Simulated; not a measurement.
With the unnamed program at the PBEsol level (PAW), CuI in the zinc blende structure (F-43m) relaxes to a = 5.939 Å. I has 4 nearest neighbours from 2.57 Å (tetrahedral); Cu has 4 nearest neighbours from 2.57 Å (tetrahedral). Against the elements it lies at -0.11 eV/atom, with no fitted shifts.

It is gapped at this level: 1.17 eV (direct). The valence maximum lies at Γ and the conduction minimum at Γ. HSE06 on the same cell gives 2.76 eV. Gap from PBEsol with spin–orbit coupling: 1.00 eV. Electrons at the band edge weigh 0.14 mₑ (isotropic).

The bulk modulus is 49.3 GPa. The relaxed-ion elastic constants in GPa are C11 = 62.4, C12 = 42.9, C44 = 24.1. The elastic constants imply a Debye temperature near 188 K. Perturbation theory gives ε∞ = 6.70. Born charges are I -1.00, Cu +1.00 e.

Measured, for comparison: gap (eV) 3.12 [temperature not stated; as given in arXiv:2211.14644] against 1.17 (1.00 with spin–orbit coupling); HSE06 2.76; a (Å) 6.053 [temperature not stated; as given in arXiv:2305.18931] against 5.939; B₀ (GPa) 36.6 [temperature not stated; as given in Abhijith M. Gopakumar, M. K. Gupta, R. Mittal et al., Physical Chemistry Chemical Physics (2017), arXiv:1612.07068] against 49.3. The calculation is for a static lattice.

Symmetry was held in the PBEsol relaxation. No spin polarisation was allowed. The references are the lowest solids computed at this level, not always the standard phases. Scalar-relativistic: spin–orbit coupling is off unless named, which matters more the heavier the elements.

Potentials: the later of the program's two PAW sets.
